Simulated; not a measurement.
# AlSiH₅ (singlet): inputs that go wrong at distance Al1–H4 along a hydrogen transfer = 1.931 Å, part 2 of 2

Gaussian basis; the settings change from run to run. The steps go on from the part before.

### 3 Try 2

The input, in.yaml:

```yaml
crystal:
  periodic: [false, false, false]
  atoms:
    - {symbol: Al, position_ang: [-1.944879, 0.029322, 0.000000]}
    - {symbol: H, position_ang: [-2.737803, 1.402706, 0.000000]}
    - {symbol: H, position_ang: [-2.737803, -1.344062, 0.000000]}
    - {symbol: H, position_ang: [-0.013879, 0.029322, 0.000000]}
    - {symbol: Si, position_ang: [1.886121, 0.029322, 0.000000]}
    - {symbol: H, position_ang: [2.498301, -0.844962, 1.090012]}
    - {symbol: H, position_ang: [2.498301, -0.844962, -1.090012]}
basis:
  gaussian: {orbitals: 6-31G}
correlation: {method: sc_nevpt2, electrons: valence, active_space: {window: {electrons: 2, orbitals: 2}, states: [{multiplicity: 1, irrep: 12, weights: [1]}]}}
accuracy: high
```

Command:

```
dft run in.yaml --threads 1 --pin off --events-out ev --progress --plain --max-ram 2393MiB
```

The log of the run:

```text
Functional definition: HF
  name "HF"
  cite "Fock, Z. Phys. 61, 126 (1930) doi:10.1007/BF01340294"
  parent pbe
  exchange = exact_x
  correlation = 0
827 factors; integrals over basis functions are off by at most 3.8e-9 eV
mean field evaluation 1: about -14517.2770 eV, gradient 1.1e1 eV
mean field evaluation 2: about -14517.2804 eV, gradient 1.1e1 eV
mean field evaluation 4: about -14518.1954 eV, gradient 9.1e-1 eV
mean field evaluation 8: about -14518.2049 eV, gradient 9.0e-4 eV
mean field -14518.20494458 eV, -533.5341909207 hartree, gradient 3.3e-8 eV, S^2 0.000000; 0 other end points of the search recorded, 0 dependent functions left out; unrestricted orbitals would lower it
reference -14518.20494458 eV, -533.5341909207 hartree; 16, 16 occupied and 20, 20 virtual orbitals, 827 factors
Error: the irrep 12 is not accepted for these orbitals, which take A', A'', or 1 to 2
```

It took 0.27 s on 1 thread of AMD EPYC 9R45, shared host.

What is wrong: The run stopped with an error. The symmetry label isn't in the molecule's group. To mend it, name an irrep that the log lists.

### 4 How the runs ended

What follows sums up all 2 parts.

```
try                 level                ended                                                   cause    time
  1  CCSD(T) on UHF/6-31G        not converged  the coordinates are scaled by the bohr-ångström factor   1.9 s
  2     NEVPT2(2,2)/6-31G  stopped by an error        the symmetry label isn't in the molecule's group  0.27 s
```

1 not converged, 1 stopped by an error.
